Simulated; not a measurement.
# PH− (quartet): correlated methods under varied settings at distance P1–H2 = 4.278 Å

Aim: run PH− (quartet) at one geometry under a spread of methods and options, and see what each costs and gives.

Program: an electronic-structure code, Gaussian basis. Level of theory: the settings change from run to run. These are calculated values, not measurements.

15 further runs of the same task are left out: 14 that didn't finish, 1 set aside as unsound or not needed.

## 1. The geometry

The geometry derives from a PBE0/def2-TZVPD stationary point (not a proven minimum). One bond is set to the value named and the two fragments are kept rigid.

2 atoms, charge -1, spin multiplicity 4.

Atoms are counted from 1 here; the program's logs count them from 0.

No contacts short enough for the rule that draws bonds.

## 2. BCCD/6-31G

The input, in.yaml:

```yaml
crystal:
  periodic: [false, false, false]
  atoms:
    - {symbol: P, position_ang: [0.000000, 0.000000, 0.000000]}
    - {symbol: H, position_ang: [0.000000, 0.000000, 4.278000]}
basis:
  gaussian: {orbitals: 6-31G}
total_charge: -1
magnetization: {spin_polarized: false, initial_magnetization: 3}
hamiltonian: {xc: {name: PBE0}}
correlation: {method: bccd, electrons: outside_noble_gas}
scf: {omitted_lower_state_checks: [cluster_reference]}
```

Launch:

```console
> dft run in.yaml --threads 1 --pin off --events-out ev --progress --plain --max-ram 2393MiB
```

The program printed, shortened:

```text
Functional definition: PBE0
  name "PBE0"
  cite "Adamo & Barone, J. Chem. Phys. 110, 6158 (1999) doi:10.1063/1.478522"
  cite "Perdew, Burke & Ernzerhof, Phys. Rev. Lett. 77, 3865 (1996) doi:10.1103/PhysRevLett.77.3865"
  parent pbe
[...]
173 factors; integrals over basis functions are off by at most 1.8e-4 eV
[...]
mean field -9296.22446940 eV, -341.6299480433 hartree, gradient 7.1e-7 eV, S^2 3.750000; 5 other end points of the search recorded, 0 dependent functions left out
5 core orbitals not correlated: weight in the atoms' cores, before any rotation towards them, 1.000 or more for the frozen orbitals, at most 0.000 for the correlated occupied ones
reference -9282.65788335 eV, -341.1313852017 hartree; 5, 2 occupied and 5, 8 virtual orbitals, 173 factors
second order -0.81030227 eV of doubles, -0.18981121 eV of singles
cycle   1  -1.04920891 eV  change   -3.3e-1 eV  update   5.7e-2
[...]
cycle  16  -1.36263328 eV  change   -2.8e-7 eV  update   1.0e-6
WARN: these amplitudes may be one of several solutions (largest doubles amplitude 0.06, level shift 7.83 eV)
Total energy: -9284.02051663 eV, -341.1814610510 hartree
Checks for a lower state left out: cluster_reference
```

It took 1.1 s on 1 thread of Arm Neoverse V2, shared host.

From the report: correlation -1.3626 eV; largest double amplitude 0.06. The report flags that the cluster equations may have other roots.

## 3. BCCD(T) on UHF/6-31++G**

The input, in.yaml:

```yaml
crystal:
  periodic: [false, false, false]
  atoms:
    - {symbol: P, position_ang: [0.000000, 0.000000, 0.000000]}
    - {symbol: H, position_ang: [0.000000, 0.000000, 4.278000]}
basis:
  gaussian: {orbitals: "6-31++G**"}
total_charge: -1
magnetization: {spin_polarized: true, initial_magnetization: 3}
correlation: {method: bccd_t, electrons: all}
scf: {lower_state_search: off}
```

Launched as before.

The program printed, shortened:

```text
Functional definition: HF
  name "HF"
  cite "Fock, Z. Phys. 61, 126 (1930) doi:10.1007/BF01340294"
  parent pbe
[...]
250 factors; integrals over basis functions are off by at most 8.2e-4 eV
[...]
mean field -9283.98425430 eV, -341.1801284348 hartree, gradient 2.7e-6 eV, S^2 3.899266; 0 other end points of the search recorded, 0 dependent functions left out
reference -9283.98425430 eV, -341.1801284348 hartree; 10, 7 occupied and 19, 22 virtual orbitals, 250 factors
second order -2.25261063 eV of doubles, -0.00000000 eV of singles
cycle   1  -2.68558598 eV  change   -4.3e-1 eV  update   7.3e-2
[...]
cycle  17  -2.98494828 eV  change   -1.1e-5 eV  update   7.8e-6
perturbative correction -0.05881784 eV, -0.0021615159 hartree
Total energy: -9287.02802042 eV, -341.2919847766 hartree
Checks for a lower state left out: stability, starts, cluster_reference, orbital_swaps, neighbouring_geometries, increment
```

Run time: 0.75 s. Hardware: 1 thread of Arm Neoverse V2, shared host.

From the report: ⟨S²⟩ of the determinant 3.899 (pure quartet: 3.75); correlation -3.0438 eV; largest double amplitude 0.16.

## 4. BCCD(T) on ROHF/cc-pVTZ-DK

The input, in.yaml:

```yaml
crystal:
  periodic: [false, false, false]
  atoms:
    - {symbol: P, position_ang: [0.000000, 0.000000, 0.000000]}
    - {symbol: H, position_ang: [0.000000, 0.000000, 4.278000]}
basis:
  gaussian: {orbitals: cc-pVTZ-DK}
total_charge: -1
magnetization: {spin_polarized: false, initial_magnetization: 3}
correlation: {method: bccd_t, electrons: valence}
scf: {lower_state_search: off}
output: {forces: true}
```

Launched as before.

The program printed, shortened:

```text
Functional definition: HF
  name "HF"
  cite "Fock, Z. Phys. 61, 126 (1930) doi:10.1007/BF01340294"
  parent pbe
[...]
260 factors; integrals over basis functions are off by at most 2.0e-4 eV
[...]
mean field -9306.33568363 eV, -342.0015283124 hartree, gradient 2.6e-6 eV, S^2 3.750000; 1 other end points of the search recorded, 0 dependent functions left out
5 core orbitals not correlated: weight in the atoms' cores, before any rotation towards them, 1.000 or more for the frozen orbitals, at most 0.000 for the correlated occupied ones
reference -9306.33568363 eV, -342.0015283124 hartree; 5, 2 occupied and 38, 41 virtual orbitals, 260 factors
second order -3.02369658 eV of doubles, -0.08776824 eV of singles
cycle   1  -3.53868752 eV  change   -4.3e-1 eV  update   5.5e-2
[...]
cycle  27  -3.77590939 eV  change    8.7e-8 eV  update   1.3e-8
perturbative correction -0.15673574 eV, -0.0057599321 hartree
[...]
Total energy: -9310.26832876 eV, -342.1460503553 hartree
Relativity: scalar
Atom 0 at     0.000000     0.000000     0.000000 Å, force    -0.000000    -0.000000     0.265881 eV/Å
Atom 1 at     0.000000     0.000000     4.278000 Å, force    -0.000000     0.000000    -0.265881 eV/Å
Dipole moment:     0.000000    -0.000000    -1.573512 e Å
Checks for a lower state left out: starts, cluster_reference, orbital_swaps, neighbouring_geometries, increment
```

Wall time 3.7 s (1 thread of Arm Neoverse V2, shared host).

From the report: correlation -3.9326 eV; largest double amplitude 0.10.

## 5. CASCI(3,6)/6-31++G**

The input, in.yaml:

```yaml
crystal:
  periodic: [false, false, false]
  atoms:
    - {symbol: P, position_ang: [0.000000, 0.000000, 0.000000]}
    - {symbol: H, position_ang: [0.000000, 0.000000, 4.278000]}
basis:
  gaussian: {orbitals: "6-31++G**"}
total_charge: -1
magnetization: {spin_polarized: false, initial_magnetization: 3}
correlation: {active_space: {window: {electrons: 3, orbitals: 6}, fixed_orbitals: true}}
```

The command is unchanged.

The program printed:

```text
Functional definition: HF
  name "HF"
  cite "Fock, Z. Phys. 61, 126 (1930) doi:10.1007/BF01340294"
  parent pbe
  exchange = exact_x
  correlation = 0
250 factors; integrals over basis functions are off by at most 8.2e-4 eV
mean field evaluation 1: about -9279.9617 eV, gradient 1.8e1 eV
mean field evaluation 2: about -9279.9908 eV, gradient 1.8e1 eV
mean field evaluation 4: about -9282.6255 eV, gradient 1.0e1 eV
mean field evaluation 8: about -9282.6255 eV, gradient 1.0e1 eV
mean field evaluation 16: about -9283.7317 eV, gradient 7.8e-7 eV
mean field evaluation 32: about -9283.7424 eV, gradient 7.9e-3 eV
mean field evaluation 64: about -9283.7317 eV, gradient 2.6e-5 eV
mean field evaluation 96: about -9283.7317 eV, gradient 3.0e-6 eV
mean field evaluation 128: about -9282.5691 eV, gradient 1.2e1 eV
mean field -9283.94588642 eV, -341.1787184415 hartree, gradient 1.9e-6 eV, S^2 3.750000; 8 other end points of the search recorded, 0 dependent functions left out
reference -9283.94588642 eV, -341.1787184415 hartree; 10, 7 occupied and 19, 22 virtual orbitals, 250 factors
state -9283.94810511 eV, -341.1787999769 hartree
Total energy: -9283.94810511 eV, -341.1787999769 hartree
```

Run time: 0.27 s. Hardware: 1 thread of Arm Neoverse V2, shared host.

From the report: 8 determinants; active occupations 1.00, 1.00, 1.00, 0.00, 0.00, 0.00.

## 6. CCSD(T)/6-31++G**

The input, in.yaml:

```yaml
crystal:
  periodic: [false, false, false]
  atoms:
    - {symbol: P, position_ang: [0.000000, 0.000000, 0.000000]}
    - {symbol: H, position_ang: [0.000000, 0.000000, 4.278000]}
basis:
  gaussian: {orbitals: "6-31++G**"}
total_charge: -1
magnetization: {spin_polarized: true, initial_magnetization: 3}
hamiltonian: {xc: {name: PBE}}
correlation: {method: ccsd_t, electrons: outside_noble_gas}
```

Same command.

The program printed, shortened:

```text
Functional definition: PBE
  name "PBE"
  cite "Perdew, Burke & Ernzerhof, Phys. Rev. Lett. 77, 3865 (1996) doi:10.1103/PhysRevLett.77.3865"
  parent pbe
[...]
250 factors; integrals over basis functions are off by at most 8.2e-4 eV
[...]
mean field -9296.36424782 eV, -341.6350848054 hartree, gradient 6.2e-6 eV, S^2 3.762537; 14 other end points of the search recorded, 0 dependent functions left out
5 core orbitals not correlated: weight in the atoms' cores, before any rotation towards them, 1.000 or more for the frozen orbitals, at most 0.000 for the correlated occupied ones
reference -9283.35334379 eV, -341.1569429013 hartree; 5, 2 occupied and 19, 22 virtual orbitals, 250 factors
second order -2.34729460 eV of doubles, -0.22981059 eV of singles
cycle   1  -2.70953948 eV  change   -6.0e-1 eV  update   7.7e-2
[...]
cycle  22  -3.21801882 eV  change   -1.3e-7 eV  update   6.4e-7
perturbative correction -0.08485793 eV, -0.0031184714 hartree
WARN: these amplitudes may be one of several solutions (largest doubles amplitude 0.17, level shift 4.79 eV)
Total energy: -9286.65622054 eV, -341.2783213832 hartree
```

Wall time 3.3 s (1 thread of Arm Neoverse V2, shared host).

From the report: ⟨S²⟩ of the determinant 3.763 (pure quartet: 3.75); correlation -3.3029 eV; T1 0.097; largest double amplitude 0.17. The orbitals are Kohn-Sham ones, so correlation energy and T1 don't compare with those on Hartree-Fock orbitals. The report flags that the cluster equations may have other roots.

## 7. MP2 on ROHF/6-31G*

The input, in.yaml:

```yaml
crystal:
  periodic: [false, false, false]
  atoms:
    - {symbol: P, position_ang: [0.000000, 0.000000, 0.000000]}
    - {symbol: H, position_ang: [0.000000, 0.000000, 4.278000]}
basis:
  gaussian: {orbitals: "6-31G*"}
total_charge: -1
magnetization: {spin_polarized: false, initial_magnetization: 3}
correlation: {method: mp2, electrons: all}
output: {forces: true}
```

Launched as before.

The program printed, shortened:

```text
Functional definition: HF
  name "HF"
  cite "Fock, Z. Phys. 61, 126 (1930) doi:10.1007/BF01340294"
  parent pbe
[...]
198 factors; integrals over basis functions are off by at most 8.3e-5 eV
[...]
mean field -9283.27162639 eV, -341.1539398424 hartree, gradient 1.3e-6 eV, S^2 3.750000; 8 other end points of the search recorded, 0 dependent functions left out
[...]
reference -9283.27162639 eV, -341.1539398424 hartree; 10, 7 occupied and 11, 14 virtual orbitals, 198 factors
second order -2.12032781 eV of doubles, -0.05016108 eV of singles
[...]
Total energy: -9285.44211528 eV, -341.2337038378 hartree
Atom 0 at     0.000000     0.000000     0.000000 Å, force    -0.000000     0.000000     0.054786 eV/Å
Atom 1 at     0.000000     0.000000     4.278000 Å, force     0.000000     0.000000    -0.054786 eV/Å
Dipole moment:     0.000000     0.000000     0.190425 e Å
```

Wall time 0.3 s (1 thread of Arm Neoverse V2, shared host).

## 8. CASSCF(3,4)/6-31++G**

The input, in.yaml:

```yaml
crystal:
  periodic: [false, false, false]
  atoms:
    - {symbol: P, position_ang: [0.000000, 0.000000, 0.000000]}
    - {symbol: H, position_ang: [0.000000, 0.000000, 4.278000]}
basis:
  gaussian: {orbitals: "6-31++G**"}
total_charge: -1
magnetization: {spin_polarized: false, initial_magnetization: 3}
correlation: {active_space: {window: {electrons: 3, orbitals: 4}}}
accuracy: high
```

Launched as before.

The program printed, shortened:

```text
Functional definition: HF
  name "HF"
  cite "Fock, Z. Phys. 61, 126 (1930) doi:10.1007/BF01340294"
  parent pbe
[...]
418 factors; integrals over basis functions are off by at most 4.1e-9 eV
[...]
mean field -9283.94593604 eV, -341.1787202650 hartree, gradient 3.5e-8 eV, S^2 3.750000; 8 other end points of the search recorded, 0 dependent functions left out
reference -9283.94593604 eV, -341.1787202650 hartree; 10, 7 occupied and 19, 22 virtual orbitals, 418 factors
state -9283.94593604 eV, -341.1787202650 hartree
Total energy: -9283.94593604 eV, -341.1787202650 hartree
```

Wall time 0.93 s (1 thread of Arm Neoverse V2, shared host).

From the report: 4 determinants; active occupations 1.00, 1.00, 1.00, 0.00. With so small a space the active step adds no correlation: the energy is the mean field's.

## 9. BCCD(T)/6-31++G**

The input, in.yaml:

```yaml
crystal:
  periodic: [false, false, false]
  atoms:
    - {symbol: P, position_ang: [0.000000, 0.000000, 0.000000]}
    - {symbol: H, position_ang: [0.000000, 0.000000, 4.278000]}
basis:
  gaussian: {orbitals: "6-31++G**"}
total_charge: -1
magnetization: {spin_polarized: true, initial_magnetization: 3}
hamiltonian: {xc: {name: B3LYP}}
correlation: {method: bccd_t, electrons: outside_noble_gas}
```

The command is unchanged.

The program printed, shortened:

```text
Functional definition: B3LYP
  name "B3LYP"
  cite "Stephens, Devlin, Chabalowski & Frisch, J. Phys. Chem. 98, 11623 (1994) doi:10.1021/j100096a001"
  cite "Becke, Phys. Rev. A 38, 3098 (1988) doi:10.1103/PhysRevA.38.3098"
  cite "Lee, Yang & Parr, Phys. Rev. B 37, 785 (1988) doi:10.1103/PhysRevB.37.785"
  cite "Vosko, Wilk & Nusair, Can. J. Phys. 58, 1200 (1980) doi:10.1139/p80-159"
[...]
250 factors; integrals over basis functions are off by at most 8.2e-4 eV
[...]
mean field -9301.34933362 eV, -341.8182833295 hartree, gradient 1.5e-6 eV, S^2 3.780908; 14 other end points of the search recorded, 0 dependent functions left out
5 core orbitals not correlated: weight in the atoms' cores, before any rotation towards them, 1.000 or more for the frozen orbitals, at most 0.000 for the correlated occupied ones
reference -9283.50263087 eV, -341.1624291006 hartree; 5, 2 occupied and 19, 22 virtual orbitals, 250 factors
second order -2.28110654 eV of doubles, -0.18324635 eV of singles
cycle   1  -2.64726706 eV  change   -5.7e-1 eV  update   7.2e-2
[...]
cycle  24  -3.11381773 eV  change   -4.4e-7 eV  update   1.5e-6
perturbative correction -0.05347927 eV, -0.0019653269 hartree
WARN: these amplitudes may be one of several solutions (largest doubles amplitude 0.16, level shift 4.13 eV)
Total energy: -9286.66992788 eV, -341.2788251185 hartree
```

It took 4.9 s on 1 thread of Arm Neoverse V2, shared host.

From the report: ⟨S²⟩ of the determinant 3.781 (pure quartet: 3.75); correlation -3.1673 eV; largest double amplitude 0.16. The report flags that the cluster equations may have other roots.

## 10. MRCISD+Q(relaxed)(5,5)/aug-cc-pVDZ

The input, in.yaml:

```yaml
crystal:
  periodic: [false, false, false]
  atoms:
    - {symbol: P, position_ang: [0.000000, 0.000000, 0.000000]}
    - {symbol: H, position_ang: [0.000000, 0.000000, 4.278000]}
basis:
  gaussian: {orbitals: aug-cc-pVDZ, fitting: {mean_field: def2-universal-jkfit}}
total_charge: -1
magnetization: {spin_polarized: false, initial_magnetization: 3}
correlation: {method: fic_mrcisd_q_relaxed, electrons: valence, active_space: {window: {electrons: 5, orbitals: 5}}}
```

Launched as before.

The program printed, shortened:

```text
Functional definition: HF
  name "HF"
  cite "Fock, Z. Phys. 61, 126 (1930) doi:10.1007/BF01340294"
  parent pbe
[...]
146 factors; integrals over basis functions are off by at most 7.4e-1 eV
[...]
mean field -9284.53969143 eV, -341.2005403730 hartree, gradient 2.1e-6 eV, S^2 3.750000; 8 other end points of the search recorded, 0 dependent functions left out
reference -9284.53969143 eV, -341.2005403730 hartree; 10, 7 occupied and 26, 29 virtual orbitals, 146 factors
state -9285.14883526 eV, -341.2229259961 hartree
contracted CI cycle   1: correlation 0.00000000 eV, 0.0000000000 hartree, residual 1.04e1 eV
contracted CI cycle   2: correlation -2.58514545 eV, -0.0950023429 hartree, residual 1.33e0 eV
contracted CI cycle   3: correlation -2.63783604 eV, -0.0969386866 hartree, residual 6.35e-1 eV
contracted CI cycle   4: correlation -2.65069165 eV, -0.0974111214 hartree, residual 2.51e-1 eV
contracted CI cycle   5: correlation -2.65301715 eV, -0.0974965821 hartree, residual 1.13e-1 eV
contracted CI cycle   6: correlation -2.65364471 eV, -0.0975196445 hartree, residual 6.42e-2 eV
contracted CI cycle   7: correlation -2.65379956 eV, -0.0975253351 hartree, residual 3.76e-2 eV
contracted CI cycle   8: correlation -2.65385970 eV, -0.0975275452 hartree, residual 1.68e-2 eV
contracted CI cycle   9: correlation -2.65387018 eV, -0.0975279304 hartree, residual 6.99e-3 eV
contracted CI cycle  10: correlation -2.65387148 eV, -0.0975279779 hartree, residual 3.06e-3 eV
contracted CI cycle  11: correlation -2.65387175 eV, -0.0975279878 hartree, residual 9.63e-4 eV
state -9285.14883526 eV, -341.2229259961 hartree; corrected -9288.00445825 eV, -341.3278682051 hartree
Total energy: -9288.00445825 eV, -341.3278682051 hartree
```

Wall time 0.75 s (1 thread of Arm Neoverse V2, shared host).

From the report: 11 determinants; active occupations 1.91, 1.00, 1.00, 1.00, 0.09.

## 11. All runs side by side

Where basis and cores are those of an earlier FCI/6-31++G** run (-9286.7567 eV), and the state is the same kind, the miss against it is given. † marks a result that the program doubts.

| level | correlated | functions | energy (eV) | from FCI (meV) | time |
| --- | --- | --- | --- | --- | --- |
| BCCD/6-31G (on PBE0 orbitals) † | outside noble gas | 15 | -9284.0205 |  | 1.1 s |
| BCCD(T) on UHF/6-31++G** | all | 29 | -9287.0280 |  | 0.75 s |
| BCCD(T) on ROHF/cc-pVTZ-DK | valence | 48 | -9310.2683 |  | 3.7 s |
| CASCI(3,6)/6-31++G** |  | 29 | -9283.9481 | 2808.6 | 0.27 s |
| CCSD(T)/6-31++G** (on PBE orbitals) † | outside noble gas | 29 | -9286.6562 | 100.5 | 3.3 s |
| MP2 on ROHF/6-31G* | all | 21 | -9285.4421 |  | 0.3 s |
| CASSCF(3,4)/6-31++G** |  | 29 | -9283.9459 | 2810.8 | 0.93 s |
| BCCD(T)/6-31++G** (on B3LYP orbitals) † | outside noble gas | 29 | -9286.6699 | 86.8 | 4.9 s |
| MRCISD+Q(relaxed)(5,5)/aug-cc-pVDZ | valence | 36 | -9288.0045 |  | 0.75 s |

## 12. What came out

| quantity | value |
| --- | --- |
| runs | 9 |
| quickest | CASCI(3,6)/6-31++G**, 0.27 s |
| slowest | BCCD(T)/6-31++G** (on B3LYP orbitals) †, 4.9 s |

What this shows: Total energies in different bases, with other cores or another treatment of relativity can't be set against each other. BCCD(T)/6-31++G** (on B3LYP orbitals) † took 18 times as long as CASCI(3,6)/6-31++G**; the jobs differ in more than the method. Among the correlated runs with a miss given, it spans +87 to +100 meV. Hartree-Fock, CASSCF and CASCI lack dynamic correlation by design. Cores frozen from Kohn-Sham orbitals shift the total energy.
